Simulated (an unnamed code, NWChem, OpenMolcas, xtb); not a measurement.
**Loss of C2H6: C3H6O → CO + C2H6**

Species: C3H6O (allyl alcohol) `C=CCO`, singlet; CO (carbon monoxide), singlet; C2H6 (ethane) `CC`, singlet. This is a balance of energies; it says nothing on the path, which may need atoms to shift.

Shapes, held fixed at every level: PBE0-D4/def2-TZVP. Flexible molecules stand in one conformer, not always the lowest. Programs: unnamed code, NWChem 7.3.0, OpenMolcas 26.06, xtb 6.7.1. A level may come from different programs for different species; with the same settings they agree closely. The zero-point and thermal change to 298 K, harmonic and unscaled (PBE0-D4/def2-TZVP), is -10.0 kJ/mol.

**The experiment to reproduce.** Tabulated heats of formation (Active Thermochemical Tables, CRC Handbook of Chemistry and Physics): C3H6O -124.5 (CRC); CO -110.5 (ATcT); C2H6 -83.8 (ATcT) kJ/mol, which give ΔH(298 K) = -69.8 kJ/mol.

| level | kind | ΔH (kJ/mol) | computed − measured |
| --- | --- | --- | --- |
| GFN0-xTB | semi-empirical | -77.0 | -7.2 |
| HF/STO-3G | Hartree–Fock | -133.4 | -63.6 |
| HF/3-21G | Hartree–Fock | -104.3 | -34.5 |
| HF/def2-SVP | Hartree–Fock | -117.5 | -47.7 |
| B3LYP/6-31G* (spherical functions) | global hybrid | -85.2 | -15.4 |
| CCSD(T)/STO-3G | coupled cluster or CI | -177.2 | -107.4 |
| PBE0/def2-SVP | global hybrid | -47.4 | +22.5 |

Nearest: GFN0-xTB (-7.2); farthest: CCSD(T)/STO-3G (-107.4). 1 of 7 levels lie within 10 kJ/mol.

Time and hardware: PBE0-D4/def2-TZVP vibrational analysis in the unnamed code (2 runs, 2 to 8 atoms), 2.5 to 20 s each on 2 threads. Each time covers all that its run computed. Some hosts were shared, and the unnamed code was a development build.
